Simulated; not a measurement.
1T (CdI2-type) PtS2: PBE at its full settings (plane-wave cutoff 520 eV, 12×12×8 k mesh (along the axes of the cell as run), Fermi–Dirac smearing 0.01 eV, scalar-relativistic PAW data made under PBE) and at cheaper ones, in a cell of 3 atoms with Γ-centred meshes.

| level and setting | lattice constant a (Å) | c axis length (Å) | bulk modulus (GPa) | band gap (eV) |
|---|---|---|---|---|
| PBE | 3.577 | 6.474 | 1.6 | 1.46 |
| PBE (2×2×2 k mesh) | 3.577 | ? | ? | ? |
| PBE (4×4×4 k mesh) | 3.585 | 5.628 | 3.5 | 1.01 |
| PBE (6×6×6 k mesh) | 3.577 | 6.515 | 1.6 | 1.47 |
| PBE (Fermi-Dirac smearing of 0.3 eV) | 3.582 | 6.182 | 1.9 | 1.36 |

Q: What belongs in the gaps?

A: 
- PBE (2×2×2 k mesh), c axis length (Å): 7.180
- PBE (2×2×2 k mesh), bulk modulus (GPa): 0.8
- PBE (2×2×2 k mesh), band gap (eV): 1.59

Largest shifts from the full settings: lattice constant a +0.22 % (PBE (4×4×4 k mesh)), against a difference of +0.99 % of the full result from the reference 3.542 Å (measured, temperature not stated, not corrected to a static lattice; as tabulated in Björkman (2014), arXiv:1406.2436); lattice parameter c -13.1 % (PBE (4×4×4 k mesh)), against a difference of +29 % of the full result from the reference 5.036 Å (measured, temperature not stated, zero-point anharmonic expansion removed (computed with revB86b-DF2); no thermal correction; as tabulated in Björkman (2014), arXiv:1406.2436); bulk modulus +119 % (PBE (4×4×4 k mesh)); band gap -0.45 eV (PBE (4×4×4 k mesh)).

Each row is at its own relaxed cell, so a gap follows the cell too.

Band edges were searched off the SCF mesh.

Levels without +SOC have no spin–orbit coupling; where heavier elements are present it shifts gaps, mostly down, and can invert bands. Density-functional gaps are differences of (generalised) Kohn–Sham levels.

Caveats: the cell comes from a level without a dispersion term, which matters for the spacing of layers, chains or molecules (PBE, PBE (2×2×2 k mesh), PBE (4×4×4 k mesh), PBE (6×6×6 k mesh), PBE (Fermi-Dirac smearing of 0.3 eV)). The program's density-functional and Hartree–Fock values are scalar-relativistic unless marked +SOC, with PAW data made under PBE.

Run with cheap settings on purpose, which may leave them unconverged: PBE (2×2×2 k mesh), PBE (4×4×4 k mesh), PBE (6×6×6 k mesh), PBE (Fermi-Dirac smearing of 0.3 eV).
